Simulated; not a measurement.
Rutile MnF₂ was calculated with LDA (PAW).

Settings: plane-wave cutoff 520 eV, 8×8×10 k mesh (along the axes of the cell as run), Fermi–Dirac smearing 0.01 eV, spin-polarised with opposed moments, scalar-relativistic PAW data made under PBE.

Cell (measured lattice):

```cif
data_F4Mn2
_chemical_formula_sum 'Mn2 F4'
_space_group_name_H-M_alt 'P 1'
_space_group_IT_number 1
_cell_length_a 4.87380
_cell_length_b 4.87380
_cell_length_c 3.31070
_cell_angle_alpha 90.000
_cell_angle_beta 90.000
_cell_angle_gamma 90.000
loop_
_space_group_symop_operation_xyz
  'x, y, z'
loop_
_atom_site_label
_atom_site_type_symbol
_atom_site_fract_x
_atom_site_fract_y
_atom_site_fract_z
_atom_site_occupancy
Mn1 Mn 0.00000 0.00000 0.00000 1
Mn2 Mn 0.50000 0.50000 0.50000 1
F1 F 0.30390 0.30390 0.00000 1
F2 F 0.80390 0.19610 0.50000 1
F3 F 0.19610 0.80390 0.50000 1
F4 F 0.69610 0.69610 0.00000 1
```
Starting moments (μB, in the order of the record's atoms Mn Mn F F F F): 5.0 -5.0 0.0 0.0 0.0 0.0.

Question: What does this level give for the band gap, smallest direct gap on the k points sampled and magnetic moment (largest site, within a sphere)?

Answer: 
- band gap: 1.81 eV (indirect)
- smallest direct gap on the k points sampled: 1.89 eV
- magnetic moment (largest site, within a sphere): 4.10 μB

Measured, for comparison: band gap 9.9 eV (temperature not stated, no zero-point or thermal correction, the source doubts the polymorph; as tabulated in Das and Bazhirov (2019), arXiv:1808.05325). Computed (rounded) less measured: band gap -8.09 eV.

Note: cell and atoms aren't relaxed at this level (pressure -7.0 GPa); without U or exact exchange, gaps and moments of open d shells tend to come out too small.

Moments are spin moments.

Computed values are for the static lattice.

The program is a first-principles code.
